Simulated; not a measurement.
# AlSiH₅ (singlet): wave-function methods side by side at distance Al1–H4 along a hydrogen transfer = 2.276 Å, cc-pVDZ, part 2 of 2

Gaussian basis; cc-pVDZ, core rule «outside noble gas», up to 10 orbitals frozen. Earlier steps stand in the parts before.

### Step 9. CASSCF and MRCISD+Q, 2 electrons in 2 orbitals

in.yaml

```yaml
crystal:
  periodic: [false, false, false]
  atoms:
    - {symbol: Al, position_ang: [-1.950665, 0.029322, 0.000000]}
    - {symbol: H, position_ang: [-2.743588, 1.402706, 0.000000]}
    - {symbol: H, position_ang: [-2.743589, -1.344062, 0.000000]}
    - {symbol: H, position_ang: [0.325335, 0.029322, 0.000000]}
    - {symbol: Si, position_ang: [1.880335, 0.029322, 0.000000]}
    - {symbol: H, position_ang: [2.492516, -0.844962, 1.090012]}
    - {symbol: H, position_ang: [2.492515, -0.844962, -1.090012]}
basis:
  gaussian: {orbitals: cc-pVDZ}
correlation: {method: fic_mrcisd_q, electrons: outside_noble_gas, active_space: {window: {electrons: 2, orbitals: 2}}}
```

Run with:

```console
$ dft run in.yaml --threads 1 --pin off --events-out ev --progress --plain --max-ram 2393MiB
```

What it wrote (excerpt; [...] marks lines left out):

```text
Functional definition: HF
  name "HF"
  cite "Fock, Z. Phys. 61, 126 (1930) doi:10.1007/BF01340294"
  parent pbe
[...]
578 factors; integrals over basis functions are off by at most 1.2e-3 eV
[...]
mean field -14519.78987625 eV, -533.5924360850 hartree, gradient 1.4e-6 eV, S^2 0.000000; 1 other end points of the search recorded, 0 dependent functions left out; unrestricted orbitals would lower it
reference -14519.78987625 eV, -533.5924360850 hartree; 16, 16 occupied and 45, 45 virtual orbitals, 578 factors
state -14520.80762898 eV, -533.6298378083 hartree
contracted CI cycle   1: correlation 0.00000000 eV, 0.0000000000 hartree, residual 1.71e1 eV
contracted CI cycle   2: correlation -5.07127745 eV, -0.1863660088 hartree, residual 2.32e0 eV
contracted CI cycle   3: correlation -5.18707267 eV, -0.1906214046 hartree, residual 5.72e-1 eV
contracted CI cycle   4: correlation -5.19443305 eV, -0.1908918935 hartree, residual 1.58e-1 eV
contracted CI cycle   5: correlation -5.19503279 eV, -0.1909139338 hartree, residual 4.94e-2 eV
contracted CI cycle   6: correlation -5.19508955 eV, -0.1909160197 hartree, residual 1.51e-2 eV
contracted CI cycle   7: correlation -5.19509509 eV, -0.1909162231 hartree, residual 4.72e-3 eV
contracted CI cycle   8: correlation -5.19509560 eV, -0.1909162418 hartree, residual 1.46e-3 eV
state -14520.80762898 eV, -533.6298378083 hartree; corrected -14526.59990515 eV, -533.8427000314 hartree
Total energy: -14526.59990515 eV, -533.8427000314 hartree
```

Wall time 0.75 s (1 thread of AMD EPYC 9R45, shared host).

From the report: 4 determinants; active occupations 1.64, 0.36.

### Step 10. CASSCF and NEVPT2, 2 electrons in 2 orbitals

Changes to in.yaml since step 9:

```diff
@@ -12,2 +12,2 @@
   gaussian: {orbitals: cc-pVDZ}
-correlation: {method: fic_mrcisd_q, electrons: outside_noble_gas, active_space: {window: {electrons: 2, orbitals: 2}}}
+correlation: {method: sc_nevpt2, electrons: outside_noble_gas, active_space: {window: {electrons: 2, orbitals: 2}}}
```

The command is unchanged.

What it wrote:

```text
Functional definition: HF
  name "HF"
  cite "Fock, Z. Phys. 61, 126 (1930) doi:10.1007/BF01340294"
  parent pbe
  exchange = exact_x
  correlation = 0
578 factors; integrals over basis functions are off by at most 1.2e-3 eV
mean field evaluation 1: about -14518.2596 eV, gradient 1.4e1 eV
mean field evaluation 2: about -14518.2617 eV, gradient 1.4e1 eV
mean field evaluation 4: about -14519.7611 eV, gradient 1.6e0 eV
mean field evaluation 8: about -14519.7899 eV, gradient 1.2e-3 eV
mean field evaluation 16: about -14519.4425 eV, gradient 4.2e0 eV
mean field -14519.78987625 eV, -533.5924360850 hartree, gradient 1.4e-6 eV, S^2 0.000000; 1 other end points of the search recorded, 0 dependent functions left out; unrestricted orbitals would lower it
reference -14519.78987625 eV, -533.5924360850 hartree; 16, 16 occupied and 45, 45 virtual orbitals, 578 factors
state -14520.80762898 eV, -533.6298378083 hartree
state -14520.80762898 eV, -533.6298378083 hartree; corrected -14525.22329919 eV, -533.7921106952 hartree
Total energy: -14525.22329919 eV, -533.7921106952 hartree
```

It took 0.57 s on 1 thread of AMD EPYC 9R45, shared host.

From the report: 4 determinants; active occupations 1.64, 0.36.

### Step 11. CASSCF and MRCISD+Q, 8 electrons in 8 orbitals

Changes to in.yaml since step 10:

```diff
@@ -12,2 +12,2 @@
   gaussian: {orbitals: cc-pVDZ}
-correlation: {method: sc_nevpt2, electrons: outside_noble_gas, active_space: {window: {electrons: 2, orbitals: 2}}}
+correlation: {method: fic_mrcisd_q, electrons: outside_noble_gas, active_space: {window: {electrons: 8, orbitals: 8}}}
```

Launched as before.

What it wrote (excerpt; [...] marks lines left out):

```text
Functional definition: HF
  name "HF"
  cite "Fock, Z. Phys. 61, 126 (1930) doi:10.1007/BF01340294"
  parent pbe
[...]
578 factors; integrals over basis functions are off by at most 1.2e-3 eV
[...]
mean field -14519.78987625 eV, -533.5924360850 hartree, gradient 1.4e-6 eV, S^2 0.000000; 1 other end points of the search recorded, 0 dependent functions left out; unrestricted orbitals would lower it
reference -14519.78987625 eV, -533.5924360850 hartree; 16, 16 occupied and 45, 45 virtual orbitals, 578 factors
state -14522.07356260 eV, -533.6763600105 hartree
contracted CI cycle   1: correlation 0.00000000 eV, 0.0000000000 hartree, residual 1.52e1 eV
contracted CI cycle   2: correlation -4.00504177 eV, -0.1471825704 hartree, residual 2.83e0 eV
contracted CI cycle   3: correlation -4.14881732 eV, -0.1524662245 hartree, residual 6.85e-1 eV
contracted CI cycle   4: correlation -4.15776761 eV, -0.1527951414 hartree, residual 1.86e-1 eV
contracted CI cycle   5: correlation -4.15847608 eV, -0.1528211773 hartree, residual 5.92e-2 eV
contracted CI cycle   6: correlation -4.15855522 eV, -0.1528240857 hartree, residual 2.31e-2 eV
contracted CI cycle   7: correlation -4.15856660 eV, -0.1528245039 hartree, residual 8.29e-3 eV
contracted CI cycle   8: correlation -4.15856789 eV, -0.1528245513 hartree, residual 2.55e-3 eV
contracted CI cycle   9: correlation -4.15856801 eV, -0.1528245556 hartree, residual 9.11e-4 eV
state -14522.07356260 eV, -533.6763600105 hartree; corrected -14526.61831328 eV, -533.8433765174 hartree
Total energy: -14526.61831328 eV, -533.8433765174 hartree
```

It took 5 s on 1 thread of AMD EPYC 9R45, shared host.

From the report: 2,500 determinants; active occupations 1.98, 1.97, 1.97, 1.65, 0.35, 0.03, 0.03, 0.02.

### Step 12. CASSCF and NEVPT2, 8 electrons in 8 orbitals

Changes to in.yaml since step 11:

```diff
@@ -12,2 +12,2 @@
   gaussian: {orbitals: cc-pVDZ}
-correlation: {method: fic_mrcisd_q, electrons: outside_noble_gas, active_space: {window: {electrons: 8, orbitals: 8}}}
+correlation: {method: sc_nevpt2, electrons: outside_noble_gas, active_space: {window: {electrons: 8, orbitals: 8}}}
```

The command is unchanged.

What it wrote:

```text
Functional definition: HF
  name "HF"
  cite "Fock, Z. Phys. 61, 126 (1930) doi:10.1007/BF01340294"
  parent pbe
  exchange = exact_x
  correlation = 0
578 factors; integrals over basis functions are off by at most 1.2e-3 eV
mean field evaluation 1: about -14518.2596 eV, gradient 1.4e1 eV
mean field evaluation 2: about -14518.2617 eV, gradient 1.4e1 eV
mean field evaluation 4: about -14519.7611 eV, gradient 1.6e0 eV
mean field evaluation 8: about -14519.7899 eV, gradient 1.2e-3 eV
mean field evaluation 16: about -14519.4425 eV, gradient 4.2e0 eV
mean field -14519.78987625 eV, -533.5924360850 hartree, gradient 1.4e-6 eV, S^2 0.000000; 1 other end points of the search recorded, 0 dependent functions left out; unrestricted orbitals would lower it
reference -14519.78987625 eV, -533.5924360850 hartree; 16, 16 occupied and 45, 45 virtual orbitals, 578 factors
state -14522.07356260 eV, -533.6763600105 hartree
state -14522.07356260 eV, -533.6763600105 hartree; corrected -14525.32063333 eV, -533.7956876591 hartree
Total energy: -14525.32063333 eV, -533.7956876591 hartree
```

Run time: 4 s. Hardware: 1 thread of AMD EPYC 9R45, shared host.

From the report: 2,500 determinants; active occupations 1.98, 1.97, 1.97, 1.65, 0.35, 0.03, 0.03, 0.02.

### Step 13. All levels against the top one

No level here is safe as a reference; RCCSDT(Q) serves as a yardstick only. Rows without a time come out of other runs: HF, MP2 and CCSD of CCSD(T), CCSDT of CCSDT(Q), CASSCF and MRCISD of the multireference runs.

Differences are taken before rounding.

```
           method  energy from the lowest RHF (kJ/mol)  from RCCSDT(Q) (kJ/mol)    time
              RHF                                  0.0                   +662.7        
              UHF                                -84.2                   +578.5        
             RMP2                               -491.6                   +171.1        
             UMP2                               -501.9                   +160.8        
             CISD                               -557.4                   +105.3   1.1 s
            RCCSD                               -628.9                    +33.8        
            UCCSD                               -632.9                    +29.8        
         RCCSD(T)                               -654.4                     +8.4  0.63 s
         UCCSD(T)                               -647.0                    +15.7   4.9 s
          BCCD(T)                               -653.4                     +9.3  0.81 s
           RCCSDT                               -660.3                     +2.4        
           UCCSDT                               -659.3                     +3.4        
        RCCSDT(Q)                               -662.7                        0    10 s
        UCCSDT(Q)                               -662.3                     +0.4    45 s
      CASSCF pair                                -98.2                   +564.5        
      NEVPT2 pair                               -524.2                   +138.5  0.57 s
      MRCISD pair                               -599.4                    +63.3        
    MRCISD+Q pair                               -657.1                     +5.6  0.75 s
  CASSCF frontier                               -220.3                   +442.4        
  NEVPT2 frontier                               -533.6                   +129.1     4 s
  MRCISD frontier                               -621.6                    +41.1        
MRCISD+Q frontier                               -658.8                     +3.9     5 s
```

Among the levels timed on like hardware and quicker than the yardstick, those that no quicker one beats, quickest first: NEVPT2 pair (0.57 s, +138.5 kJ/mol); RCCSD(T) (0.63 s, +8.4 kJ/mol); MRCISD+Q pair (0.75 s, +5.6 kJ/mol); MRCISD+Q frontier (5 s, +3.9 kJ/mol).

### Step 14. Results

This closing draws on all 2 parts.

```
                      quantity          value
RCCSDT(Q) below the RHF energy     -6.8685 eV
           RMP2 from RCCSDT(Q)  +171.1 kJ/mol
           UMP2 from RCCSDT(Q)  +160.8 kJ/mol
          RCCSD from RCCSDT(Q)   +33.8 kJ/mol
       RCCSD(T) from RCCSDT(Q)    +8.4 kJ/mol
       UCCSD(T) from RCCSDT(Q)   +15.7 kJ/mol
      UCCSDT(Q) from RCCSDT(Q)    +0.4 kJ/mol
    NEVPT2 pair from RCCSDT(Q)  +138.5 kJ/mol
  MRCISD+Q pair from RCCSDT(Q)    +5.6 kJ/mol
NEVPT2 frontier from RCCSDT(Q)  +129.1 kJ/mol
                 T1 diagnostic          0.041
```

RCCSD(T) misses by +8.4 kJ/mol, 1.3 % of the correlation energy. CCSD(T) misses by +8.4 kJ/mol on the restricted determinant and by +15.7 kJ/mol on the unrestricted one; the two need not hold the same state or core. Warnings: restricted reference is unstable; spin contamination; large T1 diagnostic.
